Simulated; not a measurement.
According to PBE in a plane-wave PAW code, PbO$_{2}$ in the rutile structure (P4_2/mnm) relaxes to a = 5.082 Å, c = 3.444 Å. Pb has 6 nearest neighbours from 2.21 Å (octahedral); O has 3 nearest neighbours from 2.21 Å (trigonal planar). Against the elements it lies at -0.77 eV/atom, with no fitted shifts.

Electronic character: metallic (no gap). Gap from PBE with spin–orbit coupling: none (metallic).

The bulk modulus is 105 GPa.

Measured, for comparison: a (Å) 4.958 [room temperature; as given in Zenji Hiroi, Progress in Solid State Chemistry (2015), arXiv:1503.02262] against 5.082; c (Å) 3.388 [room temperature; as given in Zenji Hiroi, Progress in Solid State Chemistry (2015), arXiv:1503.02262] against 3.444; ΔH_f (eV/atom) -0.95 [room temperature; 298 K; as given in arXiv:1811.08952] against -0.77. The calculation is for a static lattice.

Symmetry was held in the PBE relaxation. The references are the lowest solids computed at this level, not always the standard phases (solids in place of the gases). Scalar-relativistic: spin–orbit coupling is off unless named, which matters more the heavier the elements.

Potentials: the later of the program's two PAW sets.
